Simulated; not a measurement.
Results of PBEsol (plane waves, PAW) for chalcopyrite CdSnP₂.

Settings: plane-wave cutoff 520 eV, 8×8×8 k mesh, Fermi–Dirac smearing 0.01 eV, scalar-relativistic PAW data made under PBE.

Response to compression and expansion (c/a hardly changes):

Shape and atoms are relaxed at each volume.

| V (Å³/atom) | P (GPa) | direct gap at Γ (eV) |
|---|---|---|
| 24.052 | 2.90 | 0.537 |
| 24.554 | 1.36 | 0.445 |
| 25.055 | -0.02 | 0.355 |
| 25.556 | -1.24 | 0.268 |
| 26.057 | -2.34 | 0.183 |

A straight line through the gaps at Γ against ln V gives a volume deformation potential dE_g(Γ)/d ln V of -4.4 eV: the gap at Γ widens under compression.

Measured, for comparison: band gap 1.17 eV (temperature not stated, no zero-point or thermal correction, direct or pseudo-direct at Γ; as tabulated in Ghosh et al. (2024), arXiv:2401.16805).

Note: the relaxation could not lower the start's symmetry, so the cell can be a saddle point above a distorted one.

Spin–orbit coupling is not included.
